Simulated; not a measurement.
# BHCl (doublet): PBE, BLYP, r2SCAN, B97M-V, PBE0, B3LYP, wB97M-V, B2PLYP over vertical spin and charge gaps, def2-QZVPP, part 2 of 3

Gaussian basis; def2-QZVPP, all electrons in the functionals, frozen cores in the correlation of double hybrids and RPA. The steps go on from the part before.

### Step 14. B97M-V, charge 0, doublet

File in.yaml:

```yaml
crystal:
  periodic: [false, false, false]
  atoms:
    - {symbol: B, position_ang: [0.000000, -0.186113, 1.254645]}
    - {symbol: Cl, position_ang: [0.000000, 0.036461, -0.440547]}
    - {symbol: H, position_ang: [0.000000, 0.713740, 2.038566]}
basis:
  gaussian: {orbitals: "def2-QZVPP.json"}
magnetization: {spin_polarized: true, initial_magnetization: 1}
hamiltonian: {xc: {name: B97M-V}}
```

Run with:

```
dft run in.yaml --threads 1 --pin off --events-out ev --progress --plain --max-ram 2393MiB
```

Log (excerpt; [...] marks lines left out):

```text
Functional definition: B97M-V
  name "B97M-V"
  cite "Mardirossian & Head-Gordon, J. Chem. Phys. 142, 074111 (2015) doi:10.1063/1.4907719"
  cite "Becke, J. Chem. Phys. 107, 8554 (1997) doi:10.1063/1.475007"
  cite "Vydrov & Van Voorhis, J. Chem. Phys. 133, 244103 (2010) doi:10.1063/1.3521275"
  # Of w^i u^j: cxij and so on, Table III.
[...]
  gx(w, u) = cx00 + cx01*u + cx02*u^2 + (cx10 + cx11*u)*w
[...]
  gos(w, u) = cos00 + cos01*u + cos03*u^3 + cos10*w + cos32*w^3*u^2
[...]
      + integral(e_c_pw_mod_opposite_spin*gos(b97_w_opposite, b97_u_opposite)) + vv10(b, c)
589 factors; their error is unknown
[...]
mean field -13211.66877806 eV, -485.5198724029 hartree, gradient 3.4e-5 eV, S^2 0.753462; 0 other end points of the search recorded, 0 dependent functions left out
reference -13211.66883352 eV, -485.5198744411 hartree; 12, 11 occupied and 145, 146 virtual orbitals, 589 factors
Total energy: -13211.66883352 eV, -485.5198744411 hartree
```

It took 12 s on 1 thread of Arm Neoverse V1, shared host; peak memory 0.28 GiB.

From the report: ⟨S²⟩ of the determinant 0.753 (pure doublet: 0.75).

### Step 15. B97M-V, charge 0, quartet

in.yaml, as its differences from that of step 14:

```diff
@@ -8,3 +8,3 @@
   gaussian: {orbitals: "def2-QZVPP.json"}
-magnetization: {spin_polarized: true, initial_magnetization: 1}
+magnetization: {spin_polarized: true, initial_magnetization: 3}
 hamiltonian: {xc: {name: B97M-V}}
```

The command is unchanged.

Log (excerpt; [...] marks lines left out):

```text
Functional definition: B97M-V
  name "B97M-V"
  cite "Mardirossian & Head-Gordon, J. Chem. Phys. 142, 074111 (2015) doi:10.1063/1.4907719"
  cite "Becke, J. Chem. Phys. 107, 8554 (1997) doi:10.1063/1.475007"
  cite "Vydrov & Van Voorhis, J. Chem. Phys. 133, 244103 (2010) doi:10.1063/1.3521275"
  # Of w^i u^j: cxij and so on, Table III.
[...]
  gx(w, u) = cx00 + cx01*u + cx02*u^2 + (cx10 + cx11*u)*w
[...]
  gos(w, u) = cos00 + cos01*u + cos03*u^3 + cos10*w + cos32*w^3*u^2
[...]
      + integral(e_c_pw_mod_opposite_spin*gos(b97_w_opposite, b97_u_opposite)) + vv10(b, c)
589 factors; their error is unknown
[...]
mean field -13205.90554087 eV, -485.3080773426 hartree, gradient 1.1e-5 eV, S^2 3.755734; 5 other end points of the search recorded, 0 dependent functions left out
reference -13205.90560074 eV, -485.3080795429 hartree; 13, 10 occupied and 144, 147 virtual orbitals, 589 factors
Total energy: -13205.90560074 eV, -485.3080795429 hartree
```

Wall time 32 s (1 thread of Arm Neoverse V1, shared host); peak memory 0.29 GiB.

From the report: ⟨S²⟩ of the determinant 3.756 (pure quartet: 3.75).

From charge 0, doublet: +132.9 kcal/mol.

### Step 16. B97M-V, charge 1, singlet

in.yaml, as its differences from that of step 15:

```diff
@@ -8,3 +8,3 @@
   gaussian: {orbitals: "def2-QZVPP.json"}
-magnetization: {spin_polarized: true, initial_magnetization: 3}
+total_charge: 1
 hamiltonian: {xc: {name: B97M-V}}
```

The command is unchanged.

Log (excerpt; [...] marks lines left out):

```text
Functional definition: B97M-V
  name "B97M-V"
  cite "Mardirossian & Head-Gordon, J. Chem. Phys. 142, 074111 (2015) doi:10.1063/1.4907719"
  cite "Becke, J. Chem. Phys. 107, 8554 (1997) doi:10.1063/1.475007"
  cite "Vydrov & Van Voorhis, J. Chem. Phys. 133, 244103 (2010) doi:10.1063/1.3521275"
  # Of w^i u^j: cxij and so on, Table III.
[...]
  gx(w, u) = cx00 + cx01*u + cx02*u^2 + (cx10 + cx11*u)*w
[...]
  gos(w, u) = cos00 + cos01*u + cos03*u^3 + cos10*w + cos32*w^3*u^2
[...]
      + integral(e_c_pw_mod_opposite_spin*gos(b97_w_opposite, b97_u_opposite)) + vv10(b, c)
589 factors; their error is unknown
[...]
mean field -13202.97907159 eV, -485.2005315801 hartree, gradient 9.6e-6 eV, S^2 0.000000; 0 other end points of the search recorded, 0 dependent functions left out
reference -13202.97911643 eV, -485.2005332281 hartree; 11, 11 occupied and 146, 146 virtual orbitals, 589 factors
Total energy: -13202.97911643 eV, -485.2005332281 hartree
```

It took 9 s on 1 thread of Arm Neoverse V1, shared host.

From charge 0, doublet: +200.4 kcal/mol.

### Step 17. B97M-V, charge 1, triplet

in.yaml, as its differences from that of step 16:

```diff
@@ -9,2 +9,3 @@
 total_charge: 1
+magnetization: {spin_polarized: true, initial_magnetization: 2}
 hamiltonian: {xc: {name: B97M-V}}
```

Same command.

Log (excerpt; [...] marks lines left out):

```text
Functional definition: B97M-V
  name "B97M-V"
  cite "Mardirossian & Head-Gordon, J. Chem. Phys. 142, 074111 (2015) doi:10.1063/1.4907719"
  cite "Becke, J. Chem. Phys. 107, 8554 (1997) doi:10.1063/1.475007"
  cite "Vydrov & Van Voorhis, J. Chem. Phys. 133, 244103 (2010) doi:10.1063/1.3521275"
  # Of w^i u^j: cxij and so on, Table III.
[...]
  gx(w, u) = cx00 + cx01*u + cx02*u^2 + (cx10 + cx11*u)*w
[...]
  gos(w, u) = cos00 + cos01*u + cos03*u^3 + cos10*w + cos32*w^3*u^2
[...]
      + integral(e_c_pw_mod_opposite_spin*gos(b97_w_opposite, b97_u_opposite)) + vv10(b, c)
589 factors; their error is unknown
[...]
mean field -13198.97117376 eV, -485.0532440517 hartree, gradient 2.1e-5 eV, S^2 2.004943; 5 other end points of the search recorded, 0 dependent functions left out
reference -13198.97122729 eV, -485.0532460187 hartree; 12, 10 occupied and 145, 147 virtual orbitals, 589 factors
Total energy: -13198.97122729 eV, -485.0532460187 hartree
```

Wall time 29 s (1 thread of Arm Neoverse V1, shared host); peak memory 0.29 GiB.

From the report: ⟨S²⟩ of the determinant 2.005 (pure triplet: 2.00).

From charge 0, doublet: +292.8 kcal/mol.

### Step 18. PBE0, charge 0, doublet

in.yaml, as its differences from that of step 17:

```diff
@@ -8,4 +8,4 @@
   gaussian: {orbitals: "def2-QZVPP.json"}
-total_charge: 1
-magnetization: {spin_polarized: true, initial_magnetization: 2}
-hamiltonian: {xc: {name: B97M-V}}
+magnetization: {spin_polarized: true, initial_magnetization: 1}
+hamiltonian: {xc: {name: PBE0}}
+output: {orbitals: {seedname: orbitals}}
```

Same command.

Log (excerpt; [...] marks lines left out):

```text
Functional definition: PBE0
  name "PBE0"
  cite "Adamo & Barone, J. Chem. Phys. 110, 6158 (1999) doi:10.1063/1.478522"
  cite "Perdew, Burke & Ernzerhof, Phys. Rev. Lett. 77, 3865 (1996) doi:10.1103/PhysRevLett.77.3865"
  parent pbe
[...]
625 factors; their error is unknown
[...]
mean field -13209.53862900 eV, -485.4415908689 hartree, gradient 3.8e-5 eV, S^2 0.752888; 0 other end points of the search recorded, 0 dependent functions left out
reference -13209.53865741 eV, -485.4415919128 hartree; 12, 11 occupied and 145, 146 virtual orbitals, 625 factors
Total energy: -13209.53865741 eV, -485.4415919128 hartree
```

Run time: 4.2 s. Hardware: 1 thread of Arm Neoverse V1, shared host.

From the report: ⟨S²⟩ of the determinant 0.753 (pure doublet: 0.75).

### Step 19. PBE0, charge 0, quartet

in.yaml, as its differences from that of step 18:

```diff
@@ -8,3 +8,3 @@
   gaussian: {orbitals: "def2-QZVPP.json"}
-magnetization: {spin_polarized: true, initial_magnetization: 1}
+magnetization: {spin_polarized: true, initial_magnetization: 3}
 hamiltonian: {xc: {name: PBE0}}
```

Launched as before.

Log (excerpt; [...] marks lines left out):

```text
Functional definition: PBE0
  name "PBE0"
  cite "Adamo & Barone, J. Chem. Phys. 110, 6158 (1999) doi:10.1063/1.478522"
  cite "Perdew, Burke & Ernzerhof, Phys. Rev. Lett. 77, 3865 (1996) doi:10.1103/PhysRevLett.77.3865"
  parent pbe
[...]
625 factors; their error is unknown
[...]
mean field -13203.92753911 eV, -485.2353871188 hartree, gradient 2.0e-5 eV, S^2 3.755935; 3 other end points of the search recorded, 0 dependent functions left out
reference -13203.92757135 eV, -485.2353883036 hartree; 13, 10 occupied and 144, 147 virtual orbitals, 625 factors
Total energy: -13203.92757135 eV, -485.2353883036 hartree
```

Wall time 7 s (1 thread of Arm Neoverse V1, shared host).

From the report: ⟨S²⟩ of the determinant 3.756 (pure quartet: 3.75).

From charge 0, doublet: +129.4 kcal/mol.

### Step 20. PBE0, charge 1, singlet

in.yaml, as its differences from that of step 19:

```diff
@@ -8,3 +8,3 @@
   gaussian: {orbitals: "def2-QZVPP.json"}
-magnetization: {spin_polarized: true, initial_magnetization: 3}
+total_charge: 1
 hamiltonian: {xc: {name: PBE0}}
```

Same command.

Log (excerpt; [...] marks lines left out):

```text
Functional definition: PBE0
  name "PBE0"
  cite "Adamo & Barone, J. Chem. Phys. 110, 6158 (1999) doi:10.1063/1.478522"
  cite "Perdew, Burke & Ernzerhof, Phys. Rev. Lett. 77, 3865 (1996) doi:10.1103/PhysRevLett.77.3865"
  parent pbe
[...]
625 factors; their error is unknown
[...]
mean field -13200.69894087 eV, -485.1167383219 hartree, gradient 4.0e-5 eV, S^2 0.000000; 0 other end points of the search recorded, 0 dependent functions left out
reference -13200.69896467 eV, -485.1167391965 hartree; 11, 11 occupied and 146, 146 virtual orbitals, 625 factors
Total energy: -13200.69896467 eV, -485.1167391965 hartree
```

It took 3 s on 1 thread of Arm Neoverse V1, shared host.

From charge 0, doublet: +203.8 kcal/mol.

### Step 21. PBE0, charge 1, triplet

in.yaml, as its differences from that of step 20:

```diff
@@ -9,2 +9,3 @@
 total_charge: 1
+magnetization: {spin_polarized: true, initial_magnetization: 2}
 hamiltonian: {xc: {name: PBE0}}
```

Same command.

Log (excerpt; [...] marks lines left out):

```text
Functional definition: PBE0
  name "PBE0"
  cite "Adamo & Barone, J. Chem. Phys. 110, 6158 (1999) doi:10.1063/1.478522"
  cite "Perdew, Burke & Ernzerhof, Phys. Rev. Lett. 77, 3865 (1996) doi:10.1103/PhysRevLett.77.3865"
  parent pbe
[...]
625 factors; their error is unknown
[...]
mean field -13196.93762464 eV, -484.9785125001 hartree, gradient 9.9e-6 eV, S^2 2.005202; 1 other end points of the search recorded, 0 dependent functions left out
reference -13196.93765261 eV, -484.9785135277 hartree; 12, 10 occupied and 145, 147 virtual orbitals, 625 factors
Total energy: -13196.93765261 eV, -484.9785135277 hartree
```

Wall time 6 s (1 thread of Arm Neoverse V1, shared host).

From the report: ⟨S²⟩ of the determinant 2.005 (pure triplet: 2.00).

From charge 0, doublet: +290.6 kcal/mol.

### Step 22. B3LYP, charge 0, doublet

File in.yaml:

```yaml
crystal:
  periodic: [false, false, false]
  atoms:
    - {symbol: B, position_ang: [0.000000, -0.186113, 1.254645]}
    - {symbol: Cl, position_ang: [0.000000, 0.036461, -0.440547]}
    - {symbol: H, position_ang: [0.000000, 0.713740, 2.038566]}
basis:
  gaussian: {orbitals: "def2-QZVPP.json"}
magnetization: {spin_polarized: true, initial_magnetization: 1}
hamiltonian: {xc: {name: B3LYP}}
```

Launched as before.

Log (excerpt; [...] marks lines left out):

```text
Functional definition: B3LYP
  name "B3LYP"
  cite "Stephens, Devlin, Chabalowski & Frisch, J. Phys. Chem. 98, 11623 (1994) doi:10.1021/j100096a001"
  cite "Becke, Phys. Rev. A 38, 3098 (1988) doi:10.1103/PhysRevA.38.3098"
  cite "Lee, Yang & Parr, Phys. Rev. B 37, 785 (1988) doi:10.1103/PhysRevB.37.785"
  cite "Vosko, Wilk & Nusair, Can. J. Phys. 58, 1200 (1980) doi:10.1139/p80-159"
[...]
612 factors; their error is unknown
[...]
mean field -13215.28684330 eV, -485.6528338482 hartree, gradient 7.3e-6 eV, S^2 0.752275; 0 other end points of the search recorded, 0 dependent functions left out
reference -13215.28704433 eV, -485.6528412358 hartree; 12, 11 occupied and 145, 146 virtual orbitals, 612 factors
Total energy: -13215.28704433 eV, -485.6528412358 hartree
```

Wall time 4.6 s (1 thread of Arm Neoverse V1, shared host).

From the report: ⟨S²⟩ of the determinant 0.752 (pure doublet: 0.75).

### Step 23. B3LYP, charge 0, quartet

in.yaml, as its differences from that of step 22:

```diff
@@ -8,3 +8,3 @@
   gaussian: {orbitals: "def2-QZVPP.json"}
-magnetization: {spin_polarized: true, initial_magnetization: 1}
+magnetization: {spin_polarized: true, initial_magnetization: 3}
 hamiltonian: {xc: {name: B3LYP}}
```

The command is unchanged.

Log (excerpt; [...] marks lines left out):

```text
Functional definition: B3LYP
  name "B3LYP"
  cite "Stephens, Devlin, Chabalowski & Frisch, J. Phys. Chem. 98, 11623 (1994) doi:10.1021/j100096a001"
  cite "Becke, Phys. Rev. A 38, 3098 (1988) doi:10.1103/PhysRevA.38.3098"
  cite "Lee, Yang & Parr, Phys. Rev. B 37, 785 (1988) doi:10.1103/PhysRevB.37.785"
  cite "Vosko, Wilk & Nusair, Can. J. Phys. 58, 1200 (1980) doi:10.1139/p80-159"
[...]
612 factors; their error is unknown
[...]
mean field -13209.55101323 eV, -485.4420459808 hartree, gradient 1.7e-5 eV, S^2 3.755162; 1 other end points of the search recorded, 0 dependent functions left out
reference -13209.55122137 eV, -485.4420536299 hartree; 13, 10 occupied and 144, 147 virtual orbitals, 612 factors
Total energy: -13209.55122137 eV, -485.4420536299 hartree
```

Run time: 5.5 s. Hardware: 1 thread of Arm Neoverse V1, shared host.

From the report: ⟨S²⟩ of the determinant 3.755 (pure quartet: 3.75).

From charge 0, doublet: +132.3 kcal/mol.

### Step 24. B3LYP, charge 1, singlet

in.yaml, as its differences from that of step 23:

```diff
@@ -8,3 +8,3 @@
   gaussian: {orbitals: "def2-QZVPP.json"}
-magnetization: {spin_polarized: true, initial_magnetization: 3}
+total_charge: 1
 hamiltonian: {xc: {name: B3LYP}}
```

Launched as before.

Log (excerpt; [...] marks lines left out):

```text
Functional definition: B3LYP
  name "B3LYP"
  cite "Stephens, Devlin, Chabalowski & Frisch, J. Phys. Chem. 98, 11623 (1994) doi:10.1021/j100096a001"
  cite "Becke, Phys. Rev. A 38, 3098 (1988) doi:10.1103/PhysRevA.38.3098"
  cite "Lee, Yang & Parr, Phys. Rev. B 37, 785 (1988) doi:10.1103/PhysRevB.37.785"
  cite "Vosko, Wilk & Nusair, Can. J. Phys. 58, 1200 (1980) doi:10.1139/p80-159"
[...]
612 factors; their error is unknown
[...]
mean field -13206.48265200 eV, -485.3292857856 hartree, gradient 1.5e-5 eV, S^2 0.000000; 0 other end points of the search recorded, 0 dependent functions left out
reference -13206.48284184 eV, -485.3292927620 hartree; 11, 11 occupied and 146, 146 virtual orbitals, 612 factors
Total energy: -13206.48284184 eV, -485.3292927620 hartree
```

Run time: 2.6 s. Hardware: 1 thread of Arm Neoverse V1, shared host.

From charge 0, doublet: +203.0 kcal/mol.

### Step 25. B3LYP, charge 1, triplet

in.yaml, as its differences from that of step 24:

```diff
@@ -9,2 +9,3 @@
 total_charge: 1
+magnetization: {spin_polarized: true, initial_magnetization: 2}
 hamiltonian: {xc: {name: B3LYP}}
```

The command is unchanged.

Log (excerpt; [...] marks lines left out):

```text
Functional definition: B3LYP
  name "B3LYP"
  cite "Stephens, Devlin, Chabalowski & Frisch, J. Phys. Chem. 98, 11623 (1994) doi:10.1021/j100096a001"
  cite "Becke, Phys. Rev. A 38, 3098 (1988) doi:10.1103/PhysRevA.38.3098"
  cite "Lee, Yang & Parr, Phys. Rev. B 37, 785 (1988) doi:10.1103/PhysRevB.37.785"
  cite "Vosko, Wilk & Nusair, Can. J. Phys. 58, 1200 (1980) doi:10.1139/p80-159"
[...]
612 factors; their error is unknown
[...]
mean field -13202.65374233 eV, -485.1885759504 hartree, gradient 9.8e-6 eV, S^2 2.004265; 1 other end points of the search recorded, 0 dependent functions left out
reference -13202.65394042 eV, -485.1885832300 hartree; 12, 10 occupied and 145, 147 virtual orbitals, 612 factors
Total energy: -13202.65394042 eV, -485.1885832300 hartree
```

It took 6 s on 1 thread of Arm Neoverse V1, shared host.

From the report: ⟨S²⟩ of the determinant 2.004 (pure triplet: 2.00).

From charge 0, doublet: +291.3 kcal/mol.

(Continued in part 3 of 3.)
